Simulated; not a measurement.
# AlBH2 (triplet): trial inputs and their diagnosis at distance Al2–H4 = 1.438 Å

3 inputs are run for AlBH2 (triplet) as typed; the log has to tell whether the result can be used and what must change.

Method: the settings change from run to run; program: unnamed code, Gaussian basis.

29 further runs of the same task are left out: 2 for a mislabelled method, 21 that didn't finish, 6 set aside as unsound or not needed.

### 1 The system

The geometry derives from a PBE0/def2-TZVP stationary point (not a proven minimum). One bond is set to the value named and the two fragments are kept rigid.

4 atoms, charge 0, spin multiplicity 3.

Atoms are counted from 1 here; the program's logs count them from 0.

Bond lengths: B1–Al2 2.079 Å, Al2–H3 1.585 Å, Al2–H4 1.438 Å. Angles: B1–Al2–H3 117.0°, B1–Al2–H4 117.0°, H3–Al2–H4 125.9°.

Coordinates:

```xyz
4

B     0.00000    0.00331    1.54943
Al    0.00000    0.00331   -0.52990
H     0.00000   -1.40802   -1.25040
H     0.00000    1.28406   -1.18374
```

### 2 Attempt 1

in.yaml reads:

```yaml
crystal:
  periodic: [false, false, false]
  atoms:
    - {symbol: B, position_ang: [0.000000, 0.003306, 1.549431]}
    - {symbol: Al, position_ang: [0.000000, 0.003306, -0.529897]}
    - {symbol: H, position_ang: [0.000000, -1.408021, -1.250404]}
    - {symbol: H, position_ang: [0.000000, 1.284059, -1.183743]}
basis:
  gaussian: {orbitals: def2-mTZVP}
magnetization: {spin_polarized: false, initial_magnetization: 3}
correlation: {active_space: {window: {electrons: 2, orbitals: 3}}}
```

On the command line:

```bash
$ dft run in.yaml --threads 1 --pin off --events-out ev --progress --plain --max-ram 2393MiB
```

Log:

```text
Error: a molecule whose nuclei and cores have a total charge of 20 cannot have a net charge of 0 together with 3 unpaired electrons
```

Wall time 0.03 s (1 thread of Arm Neoverse V1, shared host).

**Diagnosis.** The run was refused. The number of unpaired electrons doesn't fit the electron count. Cure: make charge and initial_magnetization agree.

### 3 Attempt 2

in.yaml reads:

```yaml
crystal:
  periodic: [false, false, false]
  atoms:
    - {symbol: B, position_ang: [0.000000, 0.003306, 1.549431]}
    - {symbol: Al, position_ang: [0.000000, 0.003306, -0.529897]}
    - {symbol: H, position_ang: [0.000000, -1.408021, -1.250404]}
    - {symbol: H, position_ang: [0.000000, 1.284059, -1.183743]}
basis:
  gaussian: {orbitals: 6-31G}
correlation: {active_space: {window: {electrons: 4, orbitals: 4}}}
scf: {lower_state_search: off}
magnetization: {spin_polarized: true, initial_magnetization: 2}
```

The command is unchanged.

Log:

```text
Error: invalid value for `correlation.active_space`: it starts from restricted Hartree–Fock orbitals; set hamiltonian.xc: hf without magnetization.spin_polarized
```

Wall time 0.03 s (1 thread of Arm Neoverse V1, shared host).

**Diagnosis.** The run was refused. An active space is asked on unrestricted orbitals. Fix: drop spin_polarized: true.

### 4 Attempt 3

in.yaml reads:

```yaml
crystal:
  periodic: [false, false, false]
  atoms:
    - {symbol: B, position_ang: [0.000000, 0.003306, 1.549431]}
    - {symbol: Al, position_ang: [0.000000, 0.003306, -0.529897]}
    - {symbol: H, position_ang: [0.000000, -1.408021, -1.250404]}
    - {symbol: H, position_ang: [0.000000, 1.284059, -1.183743]}
basis:
  gaussian: {orbitals: 6-31G}
magnetization: {spin_polarized: false, initial_magnetization: 2}
correlation: {active_space: {window: {electrons: 4, orbitals: 4}, states: [{multiplicity: 3, irrep: Sigma, weights: [1]}]}}
scf: {lower_state_search: off}
```

Same command.

Log:

```text
Functional definition: HF
  name "HF"
  cite "Fock, Z. Phys. 61, 126 (1930) doi:10.1007/BF01340294"
  parent pbe
  exchange = exact_x
  correlation = 0
these checks for a lower state are left out or cut short: stability, starts, cluster_reference, orbital_swaps, neighbouring_geometries, increment
the irreps are read with x along [0.000, 1.000, 0.000], y along [0.000, 0.000, 1.000] and z along [1.000, 0.000, 0.000] of the geometry given
571 factors; integrals over basis functions are off by at most 1.6e-7 eV
mean field evaluation 1: about -7279.0969 eV, gradient 9.1e0 eV
mean field evaluation 2: about -7279.1035 eV, gradient 9.1e0 eV
mean field evaluation 4: about -7280.6815 eV, gradient 2.2e0 eV
mean field evaluation 8: about -7280.8790 eV, gradient 9.0e-2 eV
mean field -7280.87907648 eV, -267.5673709034 hartree, gradient 2.3e-6 eV, S^2 2.000000; 0 other end points of the search recorded, 0 dependent functions left out
reference -7280.87907648 eV, -267.5673709034 hartree; 11, 9 occupied and 15, 17 virtual orbitals, 571 factors
Error: the irrep Sigma is not accepted for these orbitals, which take A', A'', or 1 to 2
```

It took 0.21 s on 1 thread of Arm Neoverse V1, shared host.

What is wrong: The run stopped with an error. The symmetry label isn't in the molecule's group. Cure: name an irrep that the log lists.

### 5 How the runs ended

```csv
attempt,level,ended,cause,time
1,"CASSCF(2,3)/def2-mTZVP",refused,the number of unpaired electrons doesn't fit the electron count,0.03 s
2,"CASSCF(4,4)/6-31G",refused,an active space is asked on unrestricted orbitals,0.03 s
3,"CASSCF(4,4)/6-31G",stopped by an error,the symmetry label isn't in the molecule's group,0.21 s
```

2 refused, 1 stopped by an error.
